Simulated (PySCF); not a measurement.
# Pyrazine (C4H4N2): NMR shifts, electronic excitations and K edges in gas and solvents

Aim: compute the NMR shifts, electronic excitations and K edges of Pyrazine (C4H4N2) (`c1cnccn1`), and see what a dielectric continuum does where one was used.

The runs use PySCF 2.14.0, with density-fitted response routines of our own; the level of theory stands in each step. All values are computed, except where a source is named. Atoms count from 0, in the outputs and in this text.

**What was measured.**

From NIST CCCBDB Release 22 (SRD 101), experimental dipoles, for the gas: dipole moment 0 D.

From Loos, Lipparini, Boggio-Pasqua, Scemama, Jacquemin (2019), arXiv:1912.04173, literature columns, for the gas: excitation to 3B 3u(n->pi*) 3.33 eV; excitation to 1B 3u(n->pi*) 3.93 eV; excitation to 3B 1u(pi->pi*, first) 4.04 eV; excitation to 1B 2u(pi->pi*) 4.81 eV; excitation to 1B 1u(pi->pi*, first) 6.51 eV.

The results are compared with them further down.

**1. Starting geometry**

10 atoms, charge 0, multiplicity 1; geometry from: GFN2-xTB. The atoms were then displaced at random by about 0.01 Å, so the start is not that level's minimum.

Bonds of the start (Å): C0–C1 1.41, C1–N2 1.34, N2–C3 1.28, C3–C4 1.40, C4–N5 1.32, N5–C0 1.33, C0–H6 1.06, C1–H7 1.10, C3–H8 1.11, C4–H9 1.08.

**2. Geometry optimisation at PBE0-D3(BJ)/def2-SVP**

The job: settings as JSON, then the geometry in Å.

```
{"job": {"xc": "PBE0", "basis": "def2-SVP", "d3": "d3bj", "grid": 1, "shake": 0.01, "kind": "geom"}, "charge": 0, "multiplicity": 1}
C      1.117590    -0.769900     0.036900
C      1.154330     0.639000     0.015660
N      0.043520     1.382690    -0.027680
C     -1.062120     0.747590    -0.042410
C     -1.161100    -0.649190    -0.031320
N     -0.065820    -1.379150     0.011130
H      1.994900    -1.362640     0.060590
H      2.115610     1.182920     0.030090
H     -1.985350     1.366820    -0.049950
H     -2.101110    -1.179070    -0.024080
```

The run is started by

```
$ OMP_NUM_THREADS=1 python probes_run.py task.json out
```

The driver reads the jobs from task.json and runs them one after another.

Log:

```text
step   0  E = -263.81766849  max force = 0.070432
step   1  E = -263.81397341  max force = 0.037150
step   2  E = -263.81644322  max force = 0.022828
step   3  E = -263.82182404  max force = 0.010310
step   4  E = -263.82325533  max force = 0.004768
step   5  E = -263.82342786  max force = 0.001580
step   6  E = -263.82344716  max force = 0.000927
step   7  E = -263.82344862  max force = 0.000805
step   8  E = -263.82345066  max force = 0.000069
optimisation converged
```

Wall time 22 s (1 thread of Intel Xeon 6975P-C, shared host); peak memory 0.43 GiB.

Along the way: (the energy doesn't fall at every step)

```
step  energy from step 0 (eV)  largest force component (eV/Å)
   0                   0.0000                          3.6218
   1                   0.1005                          1.9103
   2                   0.0333                          1.1739
   3                  -0.1131                          0.5302
   4                  -0.1520                          0.2452
   5                  -0.1567                          0.0812
   6                  -0.1572                          0.0477
   7                  -0.1573                          0.0414
   8                  -0.1573                          0.0035
```

Close pairs (by a distance rule), those that changed most:

```
 bond  before (Å)  after (Å)  change (Å)
N2–C3       1.275      1.330      +0.054
C0–H6       1.059      1.096      +0.037
C4–H9       1.079      1.096      +0.017
C3–H8       1.112      1.096      -0.016
C0–C1       1.410      1.397      -0.013
C4–N5       1.317      1.329      +0.013
C1–H7       1.105      1.096      -0.009
C1–N2       1.337      1.329      -0.008
```

The end geometry stands in the next job.

```csv
at the end point,value
point group (found at 0.08 Å tolerance),D2h
"rotational constants (GHz, main isotopes)","6.432, 5.973, 3.097"
dipole moment (D),0.00
```

**3. NMR shieldings: PBE0/pcSseg-1 in chloroform**

The job: settings as JSON, then the geometry in Å.

```
{"job": {"kind": "nmr", "xc": "PBE0", "basis": "pcSseg-1", "solvent": "chloroform", "pop": true}, "charge": 0, "multiplicity": 1}
C      0.930877    -0.283999     0.953266
C      1.220736     0.554249    -0.125710
N      0.314247     0.838366    -1.055756
C     -0.883089     0.280872    -0.903519
C     -1.173041    -0.557161     0.175531
N     -0.266501    -0.841325     1.105570
H      1.691677    -0.506073     1.710047
H      2.213927     1.004456    -0.233975
H     -1.643839     0.502937    -1.660264
H     -2.166374    -1.006976     0.284114
```

With the program's defaults for keys left out, this is: GIAO PBE0/pcSseg-1 NMR shielding, non-relativistic, IEF-PCM chloroform.

Log:

```text
coarse grid: 8952 points
cycle   1  E = -263.9350854158  dE =  1.045e+00  |g| = 2.400e-01  |ddm| = 3.013e+00
cycle   2  E = -263.9358446275  dE = -7.592e-04  |g| = 2.584e-01  |ddm| = 5.033e-01
cycle   3  E = -263.9489146419  dE = -1.307e-02  |g| = 6.194e-02  |ddm| = 2.312e-01
cycle   4  E = -263.9496712286  dE = -7.566e-04  |g| = 1.050e-02  |ddm| = 3.804e-02
cycle   5  E = -263.9496957085  dE = -2.448e-05  |g| = 3.416e-03  |ddm| = 1.292e-02
cycle   6  E = -263.9496984789  dE = -2.770e-06  |g| = 3.166e-04  |ddm| = 2.873e-03
final grid: 88304 points
cycle   7  E = -263.9810214820  dE = -2.576e-05  |g| = 5.231e-03  |ddm| = 2.121e-02
cycle   8  E = -263.9810218927  dE = -4.107e-07  |g| = 5.286e-03  |ddm| = 9.354e-03
cycle   9  E = -263.9810281246  dE = -6.232e-06  |g| = 9.138e-04  |ddm| = 4.429e-03
cycle  10  E = -263.9810282991  dE = -1.744e-07  |g| = 1.866e-04  |ddm| = 6.982e-04
cycle  11  E = -263.9810283058  dE = -6.757e-09  |g| = 2.229e-05  |ddm| = 1.124e-04
cycle  12  E = -263.9810283059  dE = -9.788e-11  |g| = 3.583e-06  |ddm| = 2.120e-05
converged SCF energy = -263.9810283059

GIAO shielding tensors (ppm)
atom      isotropic    diamagn.    paramagn.     s11        s22        s33       span
  0 C       32.652     253.670    -221.017    -79.780     29.599    148.138    227.918
  1 C       32.655     253.641    -220.986    -79.758     29.581    148.142    227.900
  2 N     -105.178     329.200    -434.378   -429.027   -198.273    311.766    740.793
  3 C       32.663     253.683    -221.021    -79.764     29.601    148.150    227.914
  4 C       32.659     253.705    -221.047    -79.757     29.591    148.143    227.900
  5 N     -105.196     329.208    -434.404   -429.074   -198.278    311.763    740.837
  6 H       22.490      29.418      -6.928     19.382     22.071     26.016      6.634
  7 H       22.490      29.441      -6.950     19.381     22.073     26.017      6.636
  8 H       22.491      29.519      -7.028     19.384     22.072     26.018      6.634
  9 H       22.490      29.494      -7.003     19.381     22.073     26.017      6.636
```

It took 6.4 s on 1 thread of Intel Xeon 6975P-C, shared host; peak memory 0.62 GiB.

Shifts follow as δ = σ(reference) − σ, with reference shieldings (ppm) from runs at the same level and on the same kind of geometry: 1H TMS 31.25, 13C TMS 185.2, 15N NH3 267.8. The references are single molecules in the same continuum, so shifts against H2O, NH3, PH3, H3PO4 or CFCl3 are not on the usual liquid scales and can be off by tens of ppm. Atoms listed in one row are averaged.

```csv
atoms,environment,σ (ppm),δ (ppm)
"C0, C1, C3, C4",aromatic CH next to a ring nitrogen,32.7,152.5
"H6, H7, H8, H9",hydrogen on an aromatic CH next to a ring nitrogen,22.49,8.76
"N2, N5",pyridine-type ring nitrogen,-105.2,373.0
```

The run also stored atomic charges by several schemes (e):

```
         atoms  Mulliken    IAO  Hirshfeld  ESP fit
C0, C1, C3, C4      0.07  -0.04       0.02     0.19
        N2, N5     -0.41  -0.27      -0.16    -0.52
```

Mayer bond orders: C0–C1 1.37, C1–N2 1.46, N2–C3 1.46, C3–C4 1.37, C4–N5 1.46, N5–C0 1.46.

Ring of atoms C0, C1, N2, C3, C4, N5: NICS(0) -5.6, NICS(1) -11.1, NICS(1)zz -28.7 ppm (means of both faces).

**4. Shielding tensors: PBE0/pcSseg-1 in dichloromethane**

Same as in step 3 but for these lines:

```diff
@@ -1,2 +1,2 @@
-{"job": {"kind": "nmr", "xc": "PBE0", "basis": "pcSseg-1", "solvent": "chloroform", "pop": true}, "charge": 0, "multiplicity": 1}
+{"job": {"kind": "nmr", "xc": "PBE0", "basis": "pcSseg-1", "solvent": "dichloromethane", "pop": false}, "charge": 0, "multiplicity": 1}
 C      0.930877    -0.283999     0.953266
```

Method: GIAO PBE0/pcSseg-1 NMR shielding, non-relativistic, IEF-PCM dichloromethane.

Log:

```text
coarse grid: 8952 points
cycle   1  E = -263.9366231527  dE =  1.044e+00  |g| = 2.379e-01  |ddm| = 3.013e+00
cycle   2  E = -263.9377741025  dE = -1.151e-03  |g| = 2.525e-01  |ddm| = 4.963e-01
cycle   3  E = -263.9501782272  dE = -1.240e-02  |g| = 6.185e-02  |ddm| = 2.235e-01
cycle   4  E = -263.9509341687  dE = -7.559e-04  |g| = 1.039e-02  |ddm| = 3.808e-02
cycle   5  E = -263.9509581653  dE = -2.400e-05  |g| = 3.343e-03  |ddm| = 1.296e-02
cycle   6  E = -263.9509608350  dE = -2.670e-06  |g| = 3.179e-04  |ddm| = 2.845e-03
final grid: 88304 points
cycle   7  E = -263.9822725404  dE = -2.586e-05  |g| = 5.203e-03  |ddm| = 2.118e-02
cycle   8  E = -263.9822730499  dE = -5.095e-07  |g| = 5.215e-03  |ddm| = 9.211e-03
cycle   9  E = -263.9822791015  dE = -6.052e-06  |g| = 9.066e-04  |ddm| = 4.342e-03
cycle  10  E = -263.9822792731  dE = -1.717e-07  |g| = 1.834e-04  |ddm| = 6.821e-04
cycle  11  E = -263.9822792797  dE = -6.545e-09  |g| = 2.199e-05  |ddm| = 1.113e-04
cycle  12  E = -263.9822792798  dE = -9.527e-11  |g| = 3.537e-06  |ddm| = 2.172e-05
converged SCF energy = -263.9822792798

GIAO shielding tensors (ppm)
atom      isotropic    diamagn.    paramagn.     s11        s22        s33       span
  0 C       32.497     253.631    -221.134    -79.748     28.763    148.475    228.224
  1 C       32.500     253.603    -221.103    -79.726     28.747    148.479    228.205
  2 N     -103.329     329.499    -432.828   -423.760   -198.094    311.867    735.627
  3 C       32.507     253.646    -221.139    -79.732     28.766    148.488    228.220
  4 C       32.504     253.667    -221.164    -79.726     28.758    148.479    228.205
  5 N     -103.347     329.509    -432.856   -423.805   -198.100    311.864    735.670
  6 H       22.461      29.360      -6.899     19.330     22.067     25.985      6.656
  7 H       22.462      29.383      -6.921     19.328     22.070     25.986      6.658
  8 H       22.462      29.462      -7.000     19.331     22.068     25.987      6.656
  9 H       22.461      29.437      -6.975     19.328     22.070     25.986      6.658
```

Wall time 5.4 s (1 thread of Intel Xeon 6975P-C, shared host); peak memory 0.63 GiB.

In short: δ C0 152.8, N2 371.5, H6 8.78 ppm (means over like atoms).

**5. Nuclear shieldings: WP04/pcSseg-1 in chloroform**

Same as in step 4 but for these lines:

```diff
@@ -1,2 +1,2 @@
-{"job": {"kind": "nmr", "xc": "PBE0", "basis": "pcSseg-1", "solvent": "dichloromethane", "pop": false}, "charge": 0, "multiplicity": 1}
+{"job": {"kind": "nmr", "xc": "WP04", "basis": "pcSseg-1", "solvent": "chloroform", "pop": false}, "charge": 0, "multiplicity": 1}
 C      0.930877    -0.283999     0.953266
```

With the program's defaults for keys left out, this is: GIAO WP04/pcSseg-1 NMR shielding, non-relativistic, IEF-PCM chloroform.

Log:

```text
coarse grid: 8952 points
cycle   1  E = -270.3119095698  dE =  9.244e-01  |g| = 4.774e-01  |ddm| = 3.050e+00
cycle   2  E = -270.2727613045  dE =  3.915e-02  |g| = 6.490e-01  |ddm| = 1.000e+00
cycle   3  E = -270.3621748257  dE = -8.941e-02  |g| = 1.233e-01  |ddm| = 5.618e-01
cycle   4  E = -270.3653972011  dE = -3.222e-03  |g| = 2.557e-02  |ddm| = 9.135e-02
cycle   5  E = -270.3655461334  dE = -1.489e-04  |g| = 3.966e-03  |ddm| = 2.171e-02
cycle   6  E = -270.3655492035  dE = -3.070e-06  |g| = 1.412e-04  |ddm| = 2.821e-03
final grid: 88304 points
cycle   7  E = -270.4143693232  dE = -4.129e-05  |g| = 5.013e-03  |ddm| = 2.453e-02
cycle   8  E = -270.4143686692  dE =  6.540e-07  |g| = 5.456e-03  |ddm| = 9.218e-03
cycle   9  E = -270.4143753823  dE = -6.713e-06  |g| = 1.154e-03  |ddm| = 4.657e-03
cycle  10  E = -270.4143756552  dE = -2.729e-07  |g| = 2.627e-04  |ddm| = 8.564e-04
cycle  11  E = -270.4143756690  dE = -1.385e-08  |g| = 3.068e-05  |ddm| = 1.589e-04
cycle  12  E = -270.4143756692  dE = -1.539e-10  |g| = 1.237e-05  |ddm| = 2.796e-05
converged SCF energy = -270.4143756692

GIAO shielding tensors (ppm)
atom      isotropic    diamagn.    paramagn.     s11        s22        s33       span
  0 C       21.211     254.456    -233.245    -91.043     18.048    136.628    227.671
  1 C       21.216     254.440    -233.223    -91.021     18.034    136.636    227.657
  2 N     -114.290     329.492    -443.781   -428.744   -206.614    292.489    721.234
  3 C       21.222     254.497    -233.275    -91.026     18.051    136.641    227.667
  4 C       21.220     254.510    -233.290    -91.020     18.044    136.637    227.657
  5 N     -114.308     329.461    -443.769   -428.792   -206.620    292.487    721.279
  6 H       23.062      29.829      -6.768     20.033     22.518     26.634      6.601
  7 H       23.062      29.859      -6.797     20.031     22.520     26.634      6.603
  8 H       23.063      29.956      -6.893     20.035     22.519     26.635      6.601
  9 H       23.062      29.924      -6.862     20.032     22.520     26.634      6.603
```

Wall time 5.5 s (1 thread of Intel Xeon 6975P-C, shared host); peak memory 0.63 GiB.

This run: δ C0 151.9, N2 363.9, H6 8.49 ppm (means over like atoms).

**6. Nuclear shieldings: wB97X-D/pcSseg-1 in chloroform**

Same as in step 5 but for these lines:

```diff
@@ -1,2 +1,2 @@
-{"job": {"kind": "nmr", "xc": "WP04", "basis": "pcSseg-1", "solvent": "chloroform", "pop": false}, "charge": 0, "multiplicity": 1}
+{"job": {"kind": "nmr", "xc": "wB97X-D", "basis": "pcSseg-1", "solvent": "chloroform", "pop": false}, "charge": 0, "multiplicity": 1}
 C      0.930877    -0.283999     0.953266
```

Method: GIAO wB97X-D/pcSseg-1 NMR shielding, non-relativistic, IEF-PCM chloroform.

Log:

```text
coarse grid: 8952 points
cycle   1  E = -264.1280979875  dE =  1.235e+00  |g| = 3.249e-01  |ddm| = 2.979e+00
cycle   2  E = -264.1400148179  dE = -1.192e-02  |g| = 2.963e-01  |ddm| = 4.723e-01
cycle   3  E = -264.1566258023  dE = -1.661e-02  |g| = 4.430e-02  |ddm| = 2.064e-01
cycle   4  E = -264.1571308699  dE = -5.051e-04  |g| = 9.717e-03  |ddm| = 6.227e-02
cycle   5  E = -264.1571627726  dE = -3.190e-05  |g| = 2.829e-03  |ddm| = 2.192e-02
cycle   6  E = -264.1571656274  dE = -2.855e-06  |g| = 5.629e-04  |ddm| = 5.499e-03
final grid: 88304 points
cycle   7  E = -264.1928663612  dE = -9.779e-05  |g| = 3.647e-03  |ddm| = 3.034e-02
cycle   8  E = -264.1928680792  dE = -1.718e-06  |g| = 3.241e-03  |ddm| = 6.502e-03
cycle   9  E = -264.1928700824  dE = -2.003e-06  |g| = 5.474e-04  |ddm| = 2.086e-03
cycle  10  E = -264.1928701618  dE = -7.944e-08  |g| = 1.983e-04  |ddm| = 9.457e-04
cycle  11  E = -264.1928701738  dE = -1.201e-08  |g| = 3.475e-05  |ddm| = 3.116e-04
cycle  12  E = -264.1928701745  dE = -7.168e-10  |g| = 1.214e-05  |ddm| = 1.295e-04
converged SCF energy = -264.1928701745

GIAO shielding tensors (ppm)
atom      isotropic    diamagn.    paramagn.     s11        s22        s33       span
  0 C       31.757     253.941    -222.184    -83.050     29.517    148.804    231.854
  1 C       31.757     253.910    -222.152    -83.038     29.503    148.806    231.844
  2 N     -107.276     329.899    -437.176   -429.997   -204.860    313.028    743.025
  3 C       31.767     253.957    -222.190    -83.033     29.519    148.816    231.849
  4 C       31.761     253.978    -222.216    -83.037     29.514    148.807    231.843
  5 N     -107.295     329.914    -437.208   -430.043   -204.866    313.025    743.068
  6 H       22.596      29.542      -6.946     19.488     22.175     26.124      6.636
  7 H       22.596      29.565      -6.969     19.486     22.176     26.124      6.638
  8 H       22.597      29.647      -7.050     19.489     22.175     26.126      6.637
  9 H       22.595      29.621      -7.025     19.486     22.176     26.124      6.638
```

Wall time 6.8 s (1 thread of Intel Xeon 6975P-C, shared host); peak memory 0.64 GiB.

In short: δ C0 153.5, N2 373.5, H6 8.77 ppm (means over like atoms).

**7. TDDFT and polarisability: PBE0/def2-SVPD**

Same as in step 6 but for these lines:

```diff
@@ -1,2 +1,2 @@
-{"job": {"kind": "nmr", "xc": "wB97X-D", "basis": "pcSseg-1", "solvent": "chloroform", "pop": false}, "charge": 0, "multiplicity": 1}
+{"job": {"kind": "uv", "xc": "PBE0", "basis": "def2-SVPD", "dynamic": true, "nstates": 6, "ntriplets": 0}, "charge": 0, "multiplicity": 1}
 C      0.930877    -0.283999     0.953266
```

With the program's defaults for keys left out, this is: TDDFT PBE0/def2-SVPD, vertical, gas phase, core orbitals frozen in the response.

Log:

```text
coarse grid: 8952 points
cycle   1  E = -263.7836251667  dE =  9.967e-01  |g| = 2.390e-01  |ddm| = 7.167e+00
cycle   2  E = -263.7808123309  dE =  2.813e-03  |g| = 2.914e-01  |ddm| = 2.619e+00
cycle   3  E = -263.7988903059  dE = -1.808e-02  |g| = 5.496e-02  |ddm| = 1.711e+00
cycle   4  E = -263.7995061503  dE = -6.158e-04  |g| = 9.794e-03  |ddm| = 9.051e-02
cycle   5  E = -263.7995280021  dE = -2.185e-05  |g| = 3.812e-03  |ddm| = 3.674e-02
cycle   6  E = -263.7995316494  dE = -3.647e-06  |g| = 3.585e-04  |ddm| = 7.123e-03
final grid: 88304 points
cycle   7  E = -263.8301868025  dE = -2.423e-05  |g| = 5.184e-03  |ddm| = 1.007e-01
cycle   8  E = -263.8301859757  dE =  8.268e-07  |g| = 5.696e-03  |ddm| = 4.945e-02
cycle   9  E = -263.8301938545  dE = -7.879e-06  |g| = 9.172e-04  |ddm| = 2.637e-02
cycle  10  E = -263.8301940372  dE = -1.827e-07  |g| = 1.854e-04  |ddm| = 3.008e-03
cycle  11  E = -263.8301940440  dE = -6.868e-09  |g| = 2.431e-05  |ddm| = 7.934e-04
cycle  12  E = -263.8301940442  dE = -1.288e-10  |g| = 5.051e-06  |ddm| = 1.395e-04
converged SCF energy = -263.8301940442

Static polarisability (au): isotropic 56.906, principal 35.112 62.113 73.494

Singlet excitations
state   eV       nm        f      main configurations
  1   3.9648    312.7   0.00493   H->L 1.00
  2   4.6453    266.9   0.00000   H->L+1 1.00
  3   5.5376    223.9   0.10432   H-1->L 0.88, H-3->L+1 0.11
  4   5.6624    219.0   0.00000   H-2->L 0.98
  5   6.4739    191.5   0.00000   H-2->L+1 1.00
  6   6.6269    187.1   0.08215   H-1->L+1 0.81, H-3->L 0.17
```

Wall time 11 s (1 thread of Intel Xeon 6975P-C, shared host); peak memory 0.7 GiB.

The orbitals next to the gap, with their largest atomic shares:

```csv
orbital,eV,atoms
HOMO−3,-9.71,"N5 30 %, N2 30 %, C1 10 %"
HOMO−2,-9.08,"N2 39 %, N5 39 %, C1 5 %"
HOMO−1,-8.11,"C4 20 %, C3 20 %, C0 20 %"
HOMO,-7.33,"N5 28 %, N2 28 %, C1 8 %"
LUMO,-1.62,"N5 25 %, N2 25 %, C0 11 %"
LUMO+1,-0.91,"C4 19 %, C1 19 %, C3 19 %"
LUMO+2,0.91,"C0 16 %, C1 16 %, C3 16 %"
```

With each of the 6 states as a Gaussian band of 0.4 eV half-width at 1/e, the curve within the window shown has maxima at 313 nm (ε 200), 224 nm (ε 4,200), 187 nm (ε 3,300) L/(mol cm). Beyond the last state computed it falls off for lack of states. The curve at chosen wavelengths:

| nm | ε (L/mol/cm) |
| --- | --- |
| 179 | 1895 |
| 187 | 3328 |
| 194 | 2396 |
| 202 | 1191 |
| 209 | 1757 |
| 217 | 3497 |
| 224 | 4226 |
| 232 | 3345 |
| 239 | 1966 |
| 247 | 791 |
| 255 | 246 |
| 262 | 78 |
| 270 | 33 |
| 277 | 43 |
| 285 | 79 |
| 292 | 122 |
| 300 | 167 |
| 308 | 195 |
| 315 | 199 |
| 323 | 181 |
| 330 | 152 |
| 338 | 115 |
| 345 | 84 |
| 353 | 56 |
| 360 | 37 |
| 368 | 22 |

Leading natural transition orbitals of singlet state 3: the hole lies on 4 C atoms about 21 % each; the particle on N2, N5 about 26 % each; 4 C atoms about 9 % each.

Leading natural transition orbitals of singlet state 1: the hole lies on N2, N5 about 30 % each; 4 C atoms about 6 % each; the particle on N2, N5 about 26 % each; 4 C atoms about 10 % each.

Further results of this job:

```csv
property,computed,measured
dipole moment (D),0.00,0.00
polarisability (Å³),8.43,–
HOMO–LUMO gap (eV),5.71,–
−ε(HOMO) (eV),7.33,–
C6 with itself (au),1291,–
```

Measured: gas; NIST CCCBDB Release 22 (SRD 101), experimental dipoles.

Measured excitation energies, for comparison:

```csv
state,eV,kind
3B_3u(n->pi*),3.33,band maximum or as reported
1B_3u(n->pi*),3.93,band maximum or as reported
"3B_1u(pi->pi*, first)",4.04,band maximum or as reported
1B_2u(pi->pi*),4.81,band maximum or as reported
"1B_1u(pi->pi*, first)",6.51,band maximum or as reported
```

Sources: gas; Loos, Lipparini, Boggio-Pasqua, Scemama, Jacquemin (2019), arXiv:1912.04173, literature columns.

The fields below are evaluated on a grid from the run's orbitals.

Frontier orbitals at PBE0/def2-SVPD, with the share of their density that lies nearest to each atom:

```csv
orbital,energy (eV),lies on
HOMO,-7.33,"N2, N5 about 31 % each; 4 C atoms about 6 % each"
LUMO,-1.62,"N2, N5 about 26 % each; 4 C atoms about 9 % each"
```

ELF in a plane through or near 10 of the atoms.

Values, 10 rows by 14 columns:
```
0.00 0.00 0.00 0.00 0.00 0.00 0.00 0.00 0.00 0.00 0.00 0.00 0.00 0.00
0.00 0.00 0.00 0.00 0.00 0.02 0.43 0.68 0.14 0.00 0.00 0.00 0.00 0.00
0.00 0.00 0.01 0.64 0.24 0.05 0.82 0.96 0.38 0.04 0.59 0.28 0.00 0.00
0.00 0.00 0.54 1.00 1.00 0.46 0.76 0.48 0.57 0.94 1.00 0.98 0.05 0.00
0.00 0.00 0.05 0.70 0.81 0.76 0.58 0.54 0.21 0.48 0.85 0.44 0.01 0.00
0.00 0.00 0.00 0.03 0.37 0.85 0.59 0.09 0.82 0.70 0.12 0.01 0.00 0.00
0.00 0.00 0.41 0.99 0.99 0.23 0.88 0.53 0.42 0.89 1.00 0.95 0.03 0.00
0.00 0.00 0.22 0.98 0.93 0.10 0.79 0.93 0.34 0.56 0.98 0.93 0.01 0.00
0.00 0.00 0.00 0.09 0.02 0.05 0.75 0.91 0.37 0.01 0.09 0.02 0.00 0.00
0.00 0.00 0.00 0.00 0.00 0.00 0.03 0.09 0.01 0.00 0.00 0.00 0.00 0.00
```
The map spans 9.3 Å across and 8.0 Å up, centred on the molecule. Atoms in the plane (x, y in Å): C0 (-1.1, 0.7), C1 (-1.1, -0.7), N2 (0.0, -1.4), C3 (1.1, -0.7), C4 (1.1, 0.7), N5 (0.0, 1.4), H6 (-2.1, 1.3), H7 (-2.1, -1.3), H8 (2.1, -1.3), H9 (2.1, 1.3).

On the surface of density 0.002 e/bohr³ the electrostatic potential runs from -1.44 V near N5 to 1.08 V near H8.

(Continued in part 2 of 2.)
